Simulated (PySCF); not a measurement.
# HF/6-311+G(d,p) run of CClF3 (SMILES FC(F)(F)Cl)

Aim: a geometry optimisation of CClF3. 

Program for the calculation: PySCF 2.14.0.

2 further runs of the same task are left out: 2 set aside as unsound or not needed.

**What was measured.**

NIST CCCBDB quotes, for the gas: dipole moment 0.5 D.

How close the calculation comes is told below.

**1. The structure to begin with**

CClF3 has 5 atoms, charge 0, and is taken as a singlet. SMILES: `FC(F)(F)Cl`. The coordinates come from a PBE0-D4/def2-TZVP relaxation. The run starts from this shape.

Bond lengths: F1–C2 1.322 Å, C2–F3 1.322 Å, C2–F4 1.322 Å, C2–Cl5 1.756 Å. Angles: F1–C2–F3 108.7°, F1–C2–F4 108.7°, F1–C2–Cl5 110.2°, F3–C2–F4 108.7°, F3–C2–Cl5 110.2°, F4–C2–Cl5 110.2°.

**2. A geometry optimisation at HF/6-311+G(d,p)**

Contents of job.py:

```python
from pyscf import gto, scf
from pyscf.geomopt.geometric_solver import kernel as optimise

mol = gto.M(
    atom='''
F      0.403834     0.036094     2.505966
C     -0.004157    -0.155902     0.049322
F     -2.361402    -0.896864    -0.315773
F      1.533891    -1.887836    -0.885337
Cl     0.522131     2.765236    -1.432412
''',
    spin=0,
    basis='6-311+g**',
    verbose=3,
    unit='bohr',
    max_memory=1860,
)

mf = scf.RHF(mol)
mf.conv_tol = 1e-10
converged, mol_eq = optimise(mf, maxsteps=60, convergence_set='GAU_TIGHT')
print('converged:', converged)
print(mol_eq.tostring())

mf.reset(mol_eq)
mol = mol_eq
mf.kernel()
if not mf.converged:
    mf = mf.newton().run(mf.mo_coeff, mf.mo_occ)
e_final = mf.e_tot
print(f'total energy: {e_final:.8f} hartree')
```

Launch:

```console
$ OMP_NUM_THREADS=1 python job.py
```

The log of the run:

```text
convergence_set           GAU_TIGHT
maxiter                   60
----------------------------------------------------------
Custom engine selected.
Bonds will be generated from interatomic distances less than 1.20 times sum of covalent radii
15 internal coordinates being used (instead of 15 Cartesians)
Internal coordinate system (atoms numbered from 1):
Distance 1-2
Distance 2-3
Distance 2-4
Distance 2-5
Angle 1-2-3
Angle 1-2-4
Angle 1-2-5
Angle 3-2-4
Angle 3-2-5
Angle 4-2-5
Translation-X 1-5
Translation-Y 1-5
Translation-Z 1-5
Rotation-A 1-5
Rotation-B 1-5
Rotation-C 1-5
> ===== Optimization Info: ====
> Job type: Energy minimization
> Maximum number of optimization cycles: 60
> Initial / maximum trust radius (Angstrom): 0.100 / 0.300
> Convergence Criteria:
> Will converge when all 5 criteria are reached:
>  |Delta-E| < 1.00e-06
>  RMS-Grad  < 1.00e-05
>  Max-Grad  < 1.50e-05
>  RMS-Disp  < 4.00e-05
>  Max-Disp  < 6.00e-05
> === End Optimization Info ===

Geometry optimization cycle 1
Cartesian coordinates (Angstrom)
 Atom        New coordinates             dX        dY        dZ
   F   0.213700   0.019100   1.326100    0.000000  0.000000  0.000000
   C  -0.002200  -0.082500   0.026100    0.000000  0.000000  0.000000
   F  -1.249600  -0.474600  -0.167100    0.000000  0.000000  0.000000
   F   0.811700  -0.999000  -0.468500    0.000000  0.000000  0.000000
  Cl   0.276300   1.463300  -0.758000    0.000000  0.000000  0.000000
converged SCF energy = -795.787735387768
--------------- RHF_Scanner gradients ---------------
         x                y                z
0 F     0.0041080594     0.0036397078     0.0218150627
1 C     0.0016148395     0.0088080114    -0.0044417996
2 F    -0.0215323131    -0.0050074698    -0.0043291289
3 F     0.0145985357    -0.0142091870    -0.0096126251
4 Cl     0.0012108785     0.0067689375    -0.0034315090
----------------------------------------------
cycle 1: E = -795.787735388  dE = -795.788  norm(grad) = 0.0409863
Step    0 : Gradient = 1.833e-02/2.253e-02 (rms/max) Energy = -795.7877353878
Hessian Eigenvalues: 5.00000e-02 5.00000e-02 5.00000e-02 ... 6.14925e-01 6.14964e-01 6.15057e-01

Geometry optimization cycle 2
Cartesian coordinates (Angstrom)
 Atom        New coordinates             dX        dY        dZ
   F   0.208604   0.010583   1.305932   -0.005096 -0.008517 -0.020168
   C  -0.001327  -0.077448   0.023542    0.000873  0.005051 -0.002558
   F  -1.228203  -0.474199  -0.160218    0.021398  0.000401  0.006882
   F   0.795733  -0.989016  -0.456152   -0.015967  0.009984  0.012349
  Cl   0.275093   1.456380  -0.754504   -0.001207 -0.006920  0.003496
converged SCF energy = -795.788964136251
--------------- RHF_Scanner gradients ---------------
         x                y                z
0 F    -0.0008680461    -0.0027202701    -0.0012509983
1 C     0.0012217126     0.0067604910    -0.0034139619
2 F     0.0019561492    -0.0017663933     0.0016473445
3 F    -0.0020360554    -0.0007375001     0.0022407596
4 Cl    -0.0002737603    -0.0015363275     0.0007768561
----------------------------------------------
cycle 2: E = -795.788964136  dE = -0.00122875  norm(grad) = 0.00953834
Step    1 : Displace = 1.796e-02/2.252e-02 (rms/max) Trust = 1.000e-01 (=) Grad = 4.266e-03/7.672e-03 (rms/max) E (change) = -795.7889641363 (-1.229e-03) Quality = 0.880
Hessian Eigenvalues: 5.00000e-02 5.00000e-02 5.00000e-02 ... 6.14941e-01 6.15020e-01 6.43308e-01

Geometry optimization cycle 3
Cartesian coordinates (Angstrom)
 Atom        New coordinates             dX        dY        dZ
   F   0.210468   0.016767   1.308073    0.001865  0.006183  0.002141
   C  -0.002603  -0.084602   0.027157   -0.001276 -0.007153  0.003615
   F  -1.232017  -0.469935  -0.163890   -0.003815  0.004264 -0.003672
   F   0.799958  -0.986829  -0.461022    0.004225  0.002186 -0.004871
  Cl   0.274094   1.450901  -0.751717   -0.000999 -0.005480  0.002787
converged SCF energy = -795.789027878198
--------------- RHF_Scanner gradients ---------------
         x                y                z
0 F     0.0002950422     0.0012421052    -0.0001149052
1 C    -0.0000626097    -0.0003779388     0.0001944520
2 F    -0.0002623757     0.0010533681    -0.0006817658
3 F     0.0005297475     0.0008491799    -0.0008017270
4 Cl    -0.0004998043    -0.0027667144     0.0014039460
----------------------------------------------
cycle 3: E = -795.789027878  dE = -6.37419e-05  norm(grad) = 0.00387182
Step    2 : Displace = 6.979e-03/8.116e-03 (rms/max) Trust = 1.414e-01 (+) Grad = 1.732e-03/3.143e-03 (rms/max) E (change) = -795.7890278782 (-6.374e-05) Quality = 0.589
Hessian Eigenvalues: 5.00000e-02 5.00000e-02 5.00000e-02 ... 6.14942e-01 6.15021e-01 6.70059e-01

Geometry optimization cycle 4
Cartesian coordinates (Angstrom)
 Atom        New coordinates             dX        dY        dZ
   F   0.209907   0.014379   1.308342   -0.000561 -0.002388  0.000268
   C  -0.002412  -0.083517   0.026607    0.000191  0.001085 -0.000549
   F  -1.231565  -0.471980  -0.162585    0.000452 -0.002044  0.001304
   F   0.798970  -0.988503  -0.459499   -0.000988 -0.001673  0.001524
  Cl   0.275000   1.455921  -0.754264    0.000906  0.005020 -0.002547
converged SCF energy = -795.789053255491
--------------- RHF_Scanner gradients ---------------
         x                y                z
0 F     0.0000809145     0.0000276462     0.0005100451
1 C     0.0000842912     0.0004583969    -0.0002310259
2 F    -0.0004875763    -0.0001641274    -0.0000688679
3 F     0.0003143666    -0.0003686356    -0.0001865598
4 Cl     0.0000080041     0.0000467198    -0.0000235915
----------------------------------------------
cycle 4: E = -795.789053255  dE = -2.53773e-05  norm(grad) = 0.00103913
Step    3 : Displace = 3.234e-03/5.702e-03 (rms/max) Trust = 1.414e-01 (=) Grad = 4.647e-04/5.202e-04 (rms/max) E (change) = -795.7890532555 (-2.538e-05) Quality = 0.961
Hessian Eigenvalues: 5.00000e-02 5.00000e-02 5.00000e-02 ... 6.14941e-01 6.15020e-01 6.28551e-01

Geometry optimization cycle 5
Cartesian coordinates (Angstrom)
 Atom        New coordinates             dX        dY        dZ
   F   0.209837   0.014312   1.307961   -0.000071 -0.000067 -0.000380
   C  -0.002441  -0.083662   0.026681   -0.000028 -0.000145  0.000074
   F  -1.231189  -0.471896  -0.162509    0.000376  0.000083  0.000076
   F   0.798713  -0.988255  -0.459328   -0.000257  0.000248  0.000171
  Cl   0.274980   1.455802  -0.754205   -0.000020 -0.000119  0.000060
converged SCF energy = -795.789053922404
--------------- RHF_Scanner gradients ---------------
         x                y                z
0 F    -0.0000058479    -0.0000239857    -0.0000018838
1 C     0.0000188553     0.0001050611    -0.0000526643
2 F     0.0000081530    -0.0000191694     0.0000131221
3 F    -0.0000125712    -0.0000131399     0.0000168305
4 Cl    -0.0000085891    -0.0000487661     0.0000245955
----------------------------------------------
cycle 5: E = -795.789053922  dE = -6.66913e-07  norm(grad) = 0.000138047
Step    4 : Displace = 3.195e-04/3.959e-04 (rms/max) Trust = 2.000e-01 (+) Grad = 6.174e-05/1.190e-04 (rms/max) E (change) = -795.7890539224 (-6.669e-07) Quality = 1.007
Hessian Eigenvalues: 5.00000e-02 5.00000e-02 5.00000e-02 ... 6.14936e-01 6.15020e-01 6.73884e-01

Geometry optimization cycle 6
Cartesian coordinates (Angstrom)
 Atom        New coordinates             dX        dY        dZ
   F   0.209844   0.014338   1.307976    0.000007  0.000027  0.000015
   C  -0.002455  -0.083745   0.026722   -0.000014 -0.000083  0.000041
   F  -1.231210  -0.471879  -0.162524   -0.000021  0.000017 -0.000015
   F   0.798735  -0.988251  -0.459351    0.000022  0.000004 -0.000023
  Cl   0.274985   1.455838  -0.754222    0.000006  0.000036 -0.000018
converged SCF energy = -795.789053937886
--------------- RHF_Scanner gradients ---------------
         x                y                z
0 F    -0.0000003739     0.0000003230    -0.0000002444
1 C     0.0000011351     0.0000042955    -0.0000022701
2 F     0.0000001794     0.0000004531     0.0000001504
3 F     0.0000001397     0.0000000032    -0.0000003003
4 Cl    -0.0000010804    -0.0000050749     0.0000026643
----------------------------------------------
cycle 6: E = -795.789053938  dE = -1.54823e-08  norm(grad) = 7.71929e-06
Step    5 : Displace = 5.182e-05/9.399e-05 (rms/max) Trust = 2.828e-01 (+) Grad = 3.452e-06/5.833e-06 (rms/max) E (change) = -795.7890539379 (-1.548e-08) Quality = 1.054
Hessian Eigenvalues: 5.00000e-02 5.00000e-02 5.00000e-02 ... 6.14946e-01 6.15024e-01 6.74868e-01

Geometry optimization cycle 7
Cartesian coordinates (Angstrom)
 Atom        New coordinates             dX        dY        dZ
   F   0.209845   0.014336   1.307977    0.000001 -0.000002  0.000001
   C  -0.002456  -0.083748   0.026724   -0.000002 -0.000003  0.000002
   F  -1.231211  -0.471882  -0.162525   -0.000001 -0.000002 -0.000000
   F   0.798734  -0.988251  -0.459350   -0.000001 -0.000000  0.000001
  Cl   0.274987   1.455845  -0.754226    0.000002  0.000007 -0.000004
converged SCF energy = -795.789053937959
--------------- RHF_Scanner gradients ---------------
         x                y                z
0 F     0.0000003194    -0.0000005546     0.0000001248
1 C    -0.0000000139     0.0000014762    -0.0000005527
2 F    -0.0000001428    -0.0000006483    -0.0000000523
3 F    -0.0000002974    -0.0000000650     0.0000004757
4 Cl     0.0000001347    -0.0000002082     0.0000000045
----------------------------------------------
cycle 7: E = -795.789053938  dE = -7.26459e-11  norm(grad) = 1.93236e-06
Step    6 : Displace = 4.353e-06/8.197e-06 (rms/max) Trust = 3.000e-01 (+) Grad = 8.642e-07/1.576e-06 (rms/max) E (change) = -795.7890539380 (-7.265e-11) Quality = 1.124
Hessian Eigenvalues: 5.00000e-02 5.00000e-02 5.00000e-02 ... 6.14946e-01 6.15024e-01 6.74868e-01
Converged! =D

converged: True
F           0.20984516        0.01433646        1.30797679
C          -0.00245619       -0.08374796        0.02672436
F          -1.23121064       -0.47188176       -0.16252451
F           0.79873401       -0.98825103       -0.45934992
Cl          0.27498749        1.45584472       -0.75422638
converged SCF energy = -795.789053937957
total energy: -795.78905394 hartree
```

Wall time 77 s (1 thread of Arm Neoverse V1, shared host); peak memory 0.32 GiB.

Steps, from the record of the run:

```
step  energy from the first frame kept (eV)  largest force (eV/Å)
   0                                 0.0000                1.1584
   1                                -0.0334                0.3945
   2                                -0.0352                0.1616
   3                                -0.0359                0.0267
   4                                -0.0359                0.0061
   5                                -0.0359                0.0003
   6                                -0.0359                0.0001
```

After the run. Bond lengths: F1–C2 1.302 Å, C2–F3 1.302 Å, C2–F4 1.302 Å, C2–Cl5 1.748 Å. Angles: F1–C2–F3 108.6°, F1–C2–F4 108.6°, F1–C2–Cl5 110.3°, F3–C2–F4 108.6°, F3–C2–Cl5 110.3°, F4–C2–Cl5 110.3°.

**3. Results**

At HF/6-311+G**:

```
               quantity          value
total energy at the end  -795.78905 Eh
          dipole moment         0.51 D
            HOMO energy      -13.81 eV
            LUMO energy        1.99 eV
          HOMO–LUMO gap       15.80 eV
```

In words: At the final geometry: Bond lengths: F1–C2 1.302 Å, C2–F3 1.302 Å, C2–F4 1.302 Å, C2–Cl5 1.748 Å. Angles: F1–C2–F3 108.6°, F1–C2–F4 108.6°, F1–C2–Cl5 110.3°, F3–C2–F4 108.6°, F3–C2–Cl5 110.3°, F4–C2–Cl5 110.3°. The optimisation took 6 steps and changed the energy by -0.036 eV. The measured dipole moment is 0.50 D (NIST CCCBDB); the computed value is 0.01 D (2.9 %) too high.
